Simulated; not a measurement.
**CHOSi (doublet): one geometry, many settings at a displaced geometry (v2)**

What do other methods and options give for CHOSi (doublet) at this geometry, and how long do they take?

Method: the settings change from run to run; program: unnamed code, Gaussian basis.

25 further runs of the same task are left out: 9 that didn't finish, 16 set aside as unsound or not needed.

## 1. The geometry

The geometry is a PBE0/def2-TZVP stationary point (not a proven minimum) with its atoms shifted at random (size 0.100 Å).

4 atoms, charge 0, spin multiplicity 2.

Atoms are counted from 1 here; the program's logs count them from 0.

Bond lengths: O1–C2 1.144 Å, C2–Si3 1.850 Å, Si3–H4 1.471 Å. Angles: O1–C2–Si3 166.9°, C2–Si3–H4 81.7°.

## 2. BCCD(T) on ROHF/STO-3G

in.yaml reads:

```yaml
crystal:
  periodic: [false, false, false]
  atoms:
    - {symbol: O, position_ang: [0.078175, 0.019568, 1.750820]}
    - {symbol: C, position_ang: [-0.086699, 0.071933, 0.619882]}
    - {symbol: Si, position_ang: [-0.010078, -0.091242, -1.221730]}
    - {symbol: H, position_ang: [0.073030, 1.374604, -1.135380]}
basis:
  gaussian: {orbitals: STO-3G}
magnetization: {spin_polarized: false, initial_magnetization: 1}
correlation: {method: bccd_t, electrons: outside_noble_gas, diis_vectors: 1}
```

Launch:

```bash
$ dft run in.yaml --threads 1 --pin off --events-out ev --progress --plain --max-ram 2393MiB
```

The program printed, shortened:

```text
Functional definition: HF
  name "HF"
  cite "Fock, Z. Phys. 61, 126 (1930) doi:10.1007/BF01340294"
  parent pbe
[...]
248 factors; integrals over basis functions are off by at most 4.6e-5 eV
[...]
mean field -10811.48522346 eV, -397.3147536742 hartree, gradient 1.2e-6 eV, S^2 0.750000; 1 other end points of the search recorded, 0 dependent functions left out
[...]
determinant -10811.48522346 eV, -397.3147536742 hartree, with singles and doubles -10816.35900020 eV, -397.4938616660 hartree
determinant -10808.02353399 eV, -397.1875389325 hartree, with singles and doubles -10813.49493112 eV, -397.3886090687 hartree
7 core orbitals not correlated: weight in the atoms' cores, before any rotation towards them, 1.000 or more for the frozen orbitals, at most 0.000 for the correlated occupied ones
reference -10811.48522346 eV, -397.3147536742 hartree; 8, 7 occupied and 5, 6 virtual orbitals, 248 factors
second order -4.38374175 eV of doubles, -0.02225793 eV of singles
cycle   1  -4.41185851 eV  change   -9.6e-2 eV  update   1.2e-1
[...]
cycle  25  -4.82761922 eV  change    1.7e-5 eV  update   1.5e-5
perturbative correction -0.28520526 eV, -0.0104811000 hartree
WARN: these amplitudes may be one of several solutions (largest doubles amplitude 0.10, level shift 0.53 eV)
Total energy: -10816.59804794 eV, -397.5026465083 hartree
```

It took 0.45 s on 1 thread of Arm Neoverse V1, shared host.

From the report: correlation -5.1128 eV; largest double amplitude 0.10. The report flags that the cluster equations may have other roots.

## 3. CCSD(T) on UHF/STO-3G

in.yaml reads:

```yaml
crystal:
  periodic: [false, false, false]
  atoms:
    - {symbol: O, position_ang: [0.078175, 0.019568, 1.750820]}
    - {symbol: C, position_ang: [-0.086699, 0.071933, 0.619882]}
    - {symbol: Si, position_ang: [-0.010078, -0.091242, -1.221730]}
    - {symbol: H, position_ang: [0.073030, 1.374604, -1.135380]}
basis:
  gaussian: {orbitals: STO-3G, fitting: {mean_field: def2-universal-jkfit}}
magnetization: {spin_polarized: true, initial_magnetization: 1}
correlation: {method: ccsd_t, electrons: outside_noble_gas}
scf: {omitted_lower_state_checks: [cluster_reference]}
output: {forces: true}
```

Launched as before.

The program printed, shortened:

```text
Functional definition: HF
  name "HF"
  cite "Fock, Z. Phys. 61, 126 (1930) doi:10.1007/BF01340294"
  parent pbe
[...]
298 factors; integrals over basis functions are off by at most 7.5e-3 eV
[...]
mean field -10811.56319484 eV, -397.3176190696 hartree, gradient 7.1e-6 eV, S^2 0.772018; 0 other end points of the search recorded, 0 dependent functions left out
7 core orbitals not correlated: weight in the atoms' cores, before any rotation towards them, 1.000 or more for the frozen orbitals, at most 0.000 for the correlated occupied ones
reference -10811.56319484 eV, -397.3176190696 hartree; 8, 7 occupied and 5, 6 virtual orbitals, 298 factors
second order -4.28904806 eV of doubles, -0.00000000 eV of singles
cycle   1  -4.40575283 eV  change   -1.2e-1 eV  update   1.1e-1
[...]
cycle  16  -4.81003808 eV  change    1.6e-8 eV  update   9.9e-7
perturbative correction -0.22874088 eV, -0.0084060724 hartree
[...]
Total energy: -10816.60197380 eV, -397.5027907812 hartree
Atom 0 at     0.078175     0.019568     1.750820 Å, force     1.101425    -0.431963     8.707608 eV/Å
Atom 1 at    -0.086699     0.071933     0.619882 Å, force    -1.000630     0.114897    -9.059595 eV/Å
Atom 2 at    -0.010078    -0.091242    -1.221730 Å, force    -0.128354    -0.237589     0.700682 eV/Å
Atom 3 at     0.073030     1.374604    -1.135380 Å, force     0.027559     0.554656    -0.348695 eV/Å
Dipole moment:    -0.015225    -0.020322     0.142836 e Å
Checks for a lower state left out: cluster_reference
```

Run time: 0.57 s. Hardware: 1 thread of Arm Neoverse V1, shared host.

From the report: ⟨S²⟩ of the determinant 0.772 (pure doublet: 0.75); correlation -5.0388 eV; T1 0.027; largest double amplitude 0.10.

## 4. CASCI(1,2)/6-31G

in.yaml reads:

```yaml
crystal:
  periodic: [false, false, false]
  atoms:
    - {symbol: O, position_ang: [0.078175, 0.019568, 1.750820]}
    - {symbol: C, position_ang: [-0.086699, 0.071933, 0.619882]}
    - {symbol: Si, position_ang: [-0.010078, -0.091242, -1.221730]}
    - {symbol: H, position_ang: [0.073030, 1.374604, -1.135380]}
basis:
  gaussian: {orbitals: 6-31G}
magnetization: {spin_polarized: false, initial_magnetization: 1}
correlation: {active_space: {window: {electrons: 1, orbitals: 2}, fixed_orbitals: true}}
```

Same command.

The program printed:

```text
Functional definition: HF
  name "HF"
  cite "Fock, Z. Phys. 61, 126 (1930) doi:10.1007/BF01340294"
  parent pbe
  exchange = exact_x
  correlation = 0
375 factors; integrals over basis functions are off by at most 2.0e-4 eV
mean field evaluation 1: about -10939.0149 eV, gradient 2.6e1 eV
mean field evaluation 2: about -10939.0299 eV, gradient 2.6e1 eV
mean field evaluation 4: about -10940.6505 eV, gradient 2.2e0 eV
mean field evaluation 8: about -10940.6800 eV, gradient 1.1e-3 eV
mean field -10940.68004411 eV, -402.0625757619 hartree, gradient 1.3e-6 eV, S^2 0.750000; 0 other end points of the search recorded, 0 dependent functions left out
reference -10940.68004411 eV, -402.0625757619 hartree; 15, 14 occupied and 18, 19 virtual orbitals, 375 factors
state -10940.68004411 eV, -402.0625757619 hartree
Total energy: -10940.68004411 eV, -402.0625757619 hartree
```

Wall time 0.24 s (1 thread of Arm Neoverse V1, shared host).

From the report: 2 determinants; active occupations 1.00, 0.00. With so small a space the active step adds no correlation: the energy is the mean field's.

## 5. HF/STO-3G

Edit in.yaml of step 4 so:

```diff
@@ -8,4 +8,5 @@
 basis:
-  gaussian: {orbitals: 6-31G}
-magnetization: {spin_polarized: false, initial_magnetization: 1}
-correlation: {active_space: {window: {electrons: 1, orbitals: 2}, fixed_orbitals: true}}
+  gaussian: {orbitals: STO-3G}
+magnetization: {spin_polarized: true, initial_magnetization: 1}
+hamiltonian: {xc: hf}
+output: {orbitals: {seedname: orbitals}}
```

Same command.

The program printed:

```text
Functional definition: HF
  name "HF"
  cite "Fock, Z. Phys. 61, 126 (1930) doi:10.1007/BF01340294"
  parent pbe
  exchange = exact_x
  correlation = 0
248 factors; integrals over basis functions are off by at most 4.6e-5 eV
mean field evaluation 1: about -10809.8455 eV, gradient 1.7e1 eV
mean field evaluation 2: about -10809.8920 eV, gradient 1.7e1 eV
mean field evaluation 4: about -10811.5205 eV, gradient 1.1e0 eV
mean field evaluation 8: about -10811.5528 eV, gradient 1.4e-2 eV
mean field evaluation 16: about -10809.6673 eV, gradient 9.5e-1 eV
mean field -10811.55152892 eV, -397.3171903549 hartree, gradient 4.1e-5 eV, S^2 0.772017; 1 other end points of the search recorded, 0 dependent functions left out
reference -10811.55152892 eV, -397.3171903549 hartree; 15, 14 occupied and 5, 6 virtual orbitals, 248 factors
Total energy: -10811.55152892 eV, -397.3171903549 hartree
```

It took 0.15 s on 1 thread of Arm Neoverse V1, shared host.

From the report: ⟨S²⟩ of the determinant 0.772 (pure doublet: 0.75).

## 6. NEVPT4(SD)(9,5)/STO-3G

Edit in.yaml of step 5 so:

```diff
@@ -9,4 +9,3 @@
   gaussian: {orbitals: STO-3G}
-magnetization: {spin_polarized: true, initial_magnetization: 1}
-hamiltonian: {xc: hf}
-output: {orbitals: {seedname: orbitals}}
+magnetization: {spin_polarized: false, initial_magnetization: 1}
+correlation: {method: fic_nevpt4_sd, electrons: outside_noble_gas, active_space: {window: {electrons: 9, orbitals: 5}}}
```

Same command.

The program printed:

```text
Functional definition: HF
  name "HF"
  cite "Fock, Z. Phys. 61, 126 (1930) doi:10.1007/BF01340294"
  parent pbe
  exchange = exact_x
  correlation = 0
248 factors; integrals over basis functions are off by at most 4.6e-5 eV
mean field evaluation 1: about -10809.7483 eV, gradient 2.4e1 eV
mean field evaluation 2: about -10809.7935 eV, gradient 2.4e1 eV
mean field evaluation 4: about -10811.4698 eV, gradient 1.4e0 eV
mean field evaluation 8: about -10811.4861 eV, gradient 8.6e-2 eV
mean field -10811.48522346 eV, -397.3147536742 hartree, gradient 1.2e-6 eV, S^2 0.750000; 0 other end points of the search recorded, 0 dependent functions left out
reference -10811.48522346 eV, -397.3147536742 hartree; 15, 14 occupied and 5, 6 virtual orbitals, 248 factors
state -10811.48522346 eV, -397.3147536742 hartree
state -10811.48522346 eV, -397.3147536742 hartree; corrected -10816.24457728 eV, -397.4896567013 hartree
WARN: 4 active orbitals are nearly empty or full. The corrections depend on them more than the energy does, and are more stable in an active space without them
Total energy: -10816.24457728 eV, -397.4896567013 hartree
```

Run time: 0.45 s. Hardware: 1 thread of Arm Neoverse V1, shared host.

From the report: 5 determinants; active occupations 2.00, 2.00, 2.00, 2.00, 1.00. The report marks this result as in doubt.

## 7. BCCD(T) on ROHF/def2-SVP

Edit in.yaml of step 6 so:

```diff
@@ -8,4 +8,5 @@
 basis:
-  gaussian: {orbitals: STO-3G}
+  gaussian: {orbitals: def2-SVP}
 magnetization: {spin_polarized: false, initial_magnetization: 1}
-correlation: {method: fic_nevpt4_sd, electrons: outside_noble_gas, active_space: {window: {electrons: 9, orbitals: 5}}}
+correlation: {method: bccd_t, electrons: valence}
+accuracy: high
```

The command is unchanged.

The program printed, shortened:

```text
Functional definition: HF
  name "HF"
  cite "Fock, Z. Phys. 61, 126 (1930) doi:10.1007/BF01340294"
  parent pbe
[...]
1003 factors; integrals over basis functions are off by at most 3.9e-9 eV
[...]
mean field -10938.69469259 eV, -401.9896154392 hartree, gradient 4.4e-8 eV, S^2 0.750000; 3 other end points of the search recorded, 0 dependent functions left out
[...]
determinant -10938.69469259 eV, -401.9896154392 hartree, with singles and doubles -10949.64832852 eV, -402.3921541350 hartree
determinant -10936.30433211 eV, -401.9017713117 hartree, with singles and doubles -10947.37153062 eV, -402.3084833553 hartree
determinant -10936.20877946 eV, -401.8982598168 hartree, with singles and doubles -10946.90281841 eV, -402.2912584993 hartree
7 core orbitals not correlated: weight in the atoms' cores, before any rotation towards them, 1.000 or more for the frozen orbitals, at most 0.000 for the correlated occupied ones
reference -10938.69469259 eV, -401.9896154392 hartree; 8, 7 occupied and 36, 37 virtual orbitals, 1003 factors
second order -10.36886617 eV of doubles, -0.04779657 eV of singles
cycle   1  -10.90799536 eV  change    4.6e-2 eV  update   2.1e-2
[...]
cycle  27  -10.91052558 eV  change   7.2e-10 eV  update   1.5e-9
perturbative correction -0.50521700 eV, -0.0185663824 hartree
Total energy: -10950.11043517 eV, -402.4091362411 hartree
```

It took 12 s on 1 thread of Arm Neoverse V1, shared host; peak memory 0.27 GiB.

From the report: correlation -11.4157 eV; largest double amplitude 0.05.

## 8. BCCD(T) on UHF/cc-pVDZ

Edit in.yaml of step 7 so:

```diff
@@ -8,5 +8,5 @@
 basis:
-  gaussian: {orbitals: def2-SVP}
-magnetization: {spin_polarized: false, initial_magnetization: 1}
-correlation: {method: bccd_t, electrons: valence}
-accuracy: high
+  gaussian: {orbitals: cc-pVDZ}
+magnetization: {spin_polarized: true, initial_magnetization: 1}
+correlation: {method: bccd_t, electrons: outside_noble_gas, diis_vectors: 12}
+scf: {omitted_lower_state_checks: [cluster_reference]}
```

Same command.

The program printed, shortened:

```text
Functional definition: HF
  name "HF"
  cite "Fock, Z. Phys. 61, 126 (1930) doi:10.1007/BF01340294"
  parent pbe
[...]
489 factors; integrals over basis functions are off by at most 1.3e-3 eV
[...]
mean field -10944.11445691 eV, -402.1887881041 hartree, gradient 7.4e-6 eV, S^2 0.777888; 0 other end points of the search recorded, 0 dependent functions left out
7 core orbitals not correlated: weight in the atoms' cores, before any rotation towards them, 1.000 or more for the frozen orbitals, at most 0.000 for the correlated occupied ones
reference -10944.11445691 eV, -402.1887881041 hartree; 8, 7 occupied and 36, 37 virtual orbitals, 489 factors
second order -10.30803378 eV of doubles, -0.00000000 eV of singles
cycle   1  -10.34102520 eV  change   -3.3e-2 eV  update   1.2e-1
[...]
cycle  14  -10.85900493 eV  change    1.1e-5 eV  update   1.1e-5
perturbative correction -0.50459256 eV, -0.0185434345 hartree
Total energy: -10955.47805440 eV, -402.6063926093 hartree
Checks for a lower state left out: cluster_reference
```

Run time: 2.8 s. Hardware: 1 thread of Arm Neoverse V1, shared host.

From the report: ⟨S²⟩ of the determinant 0.778 (pure doublet: 0.75); correlation -11.3636 eV; largest double amplitude 0.05.

## 9. BCCD on ROHF/cc-pVDZ

Edit in.yaml of step 8 so:

```diff
@@ -9,4 +9,4 @@
   gaussian: {orbitals: cc-pVDZ}
-magnetization: {spin_polarized: true, initial_magnetization: 1}
-correlation: {method: bccd_t, electrons: outside_noble_gas, diis_vectors: 12}
-scf: {omitted_lower_state_checks: [cluster_reference]}
+magnetization: {spin_polarized: false, initial_magnetization: 1}
+correlation: {method: bccd, electrons: valence}
+scf: {lower_state_search: light}
```

The command is unchanged.

The program printed, shortened:

```text
Functional definition: HF
  name "HF"
  cite "Fock, Z. Phys. 61, 126 (1930) doi:10.1007/BF01340294"
  parent pbe
[...]
489 factors; integrals over basis functions are off by at most 1.3e-3 eV
[...]
mean field -10944.00445631 eV, -402.1847456569 hartree, gradient 2.5e-6 eV, S^2 0.750000; 3 other end points of the search recorded, 0 dependent functions left out
[...]
determinant -10944.00445631 eV, -402.1847456569 hartree, with singles and doubles -10955.01464048 eV, -402.5893624621 hartree
determinant -10941.57250401 eV, -402.0953730583 hartree, with singles and doubles -10952.70877135 eV, -402.5046233345 hartree
determinant -10941.43297072 eV, -402.0902453045 hartree, with singles and doubles -10952.19934773 eV, -402.4859023616 hartree
7 core orbitals not correlated: weight in the atoms' cores, before any rotation towards them, 1.000 or more for the frozen orbitals, at most 0.000 for the correlated occupied ones
reference -10944.00445631 eV, -402.1847456569 hartree; 8, 7 occupied and 36, 37 virtual orbitals, 489 factors
second order -10.41043565 eV of doubles, -0.04986831 eV of singles
cycle   1  -10.96499621 eV  change    4.5e-2 eV  update   2.1e-2
[...]
cycle  11  -10.96892093 eV  change   -4.5e-6 eV  update   1.3e-5
Total energy: -10954.97337725 eV, -402.5878460661 hartree
```

Run time: 4.4 s. Hardware: 1 thread of Arm Neoverse V1, shared host.

From the report: correlation -10.9689 eV; largest double amplitude 0.05.

## 10. CCSD(T) on ROHF/cc-pVDZ

Edit in.yaml of step 9 so:

```diff
@@ -10,3 +10,4 @@
 magnetization: {spin_polarized: false, initial_magnetization: 1}
-correlation: {method: bccd, electrons: valence}
-scf: {lower_state_search: light}
+correlation: {method: ccsd_t, electrons: outside_noble_gas, diis_vectors: 1}
+accuracy: high
+output: {forces: true}
```

The command is unchanged.

The program printed, shortened:

```text
Functional definition: HF
  name "HF"
  cite "Fock, Z. Phys. 61, 126 (1930) doi:10.1007/BF01340294"
  parent pbe
[...]
1058 factors; integrals over basis functions are off by at most 3.5e-9 eV
[...]
mean field -10944.00453745 eV, -402.1847486386 hartree, gradient 2.1e-8 eV, S^2 0.750000; 2 other end points of the search recorded, 0 dependent functions left out
determinant -10944.00453745 eV, -402.1847486386 hartree, with singles and doubles -10955.01472388 eV, -402.5893655268 hartree
determinant -10941.57258189 eV, -402.0953759201 hartree, with singles and doubles -10952.70885029 eV, -402.5046262355 hartree
7 core orbitals not correlated: weight in the atoms' cores, before any rotation towards them, 1.000 or more for the frozen orbitals, at most 0.000 for the correlated occupied ones
reference -10944.00453745 eV, -402.1847486386 hartree; 8, 7 occupied and 36, 37 virtual orbitals, 1058 factors
second order -10.41046648 eV of doubles, -0.04986833 eV of singles
cycle   1  -11.01005310 eV  change    1.3e-4 eV  update   1.3e-3
[...]
cycle  49  -11.01018426 eV  change    1.2e-9 eV  update   1.5e-9
perturbative correction -0.45909138 eV, -0.0168712969 hartree
[...]
Total energy: -10955.47381309 eV, -402.6062367442 hartree
Atom 0 at     0.078175     0.019568     1.750820 Å, force    -0.072630     0.016435     1.767332 eV/Å
Atom 1 at    -0.086699     0.071933     0.619882 Å, force     0.225075    -0.153589    -0.769640 eV/Å
Atom 2 at    -0.010078    -0.091242    -1.221730 Å, force    -0.204839    -0.972989    -0.855529 eV/Å
Atom 3 at     0.073030     1.374604    -1.135380 Å, force     0.052394     1.110143    -0.142164 eV/Å
Dipole moment:    -0.013143     0.054642     0.136387 e Å
```

It took 27 s on 1 thread of Arm Neoverse V1, shared host; peak memory 0.31 GiB.

From the report: correlation -11.4693 eV; T1 0.024; largest double amplitude 0.05.

## 11. The runs in one table

Where basis and cores are those of an earlier UCCSDT(Q)/cc-pVDZ run (-10955.5530 eV), and the state is the same kind, the miss against it is given. † marks a result that the program doubts.

```tsv
level	correlated	functions	energy (eV)	from UCCSDT(Q) (meV)	time
BCCD(T) on ROHF/STO-3G †	outside noble gas	20	-10816.5980		0.45 s
CCSD(T) on UHF/STO-3G	outside noble gas	20	-10816.6020		0.57 s
CASCI(1,2)/6-31G		33	-10940.6800		0.24 s
HF/STO-3G		20	-10811.5515		0.15 s
NEVPT4(SD)(9,5)/STO-3G †	outside noble gas	20	-10816.2446		0.45 s
BCCD(T) on ROHF/def2-SVP	valence	51	-10950.1104		12 s
BCCD(T) on UHF/cc-pVDZ	outside noble gas	51	-10955.4781	74.9	2.8 s
BCCD on ROHF/cc-pVDZ	valence	51	-10954.9734	579.6	4.4 s
CCSD(T) on ROHF/cc-pVDZ	outside noble gas	51	-10955.4738	79.2	27 s
```

## 12. Results

| quantity | value |
| --- | --- |
| runs | 9 |
| quickest | HF/STO-3G, 0.15 s |
| slowest | CCSD(T) on ROHF/cc-pVDZ, 27 s |

Total energies in different bases, with other cores or another treatment of relativity can't be set against each other. CCSD(T) on ROHF/cc-pVDZ took 177 times as long as HF/STO-3G; the jobs differ in more than the method. Among the correlated runs with a miss given, it spans +75 to +580 meV.
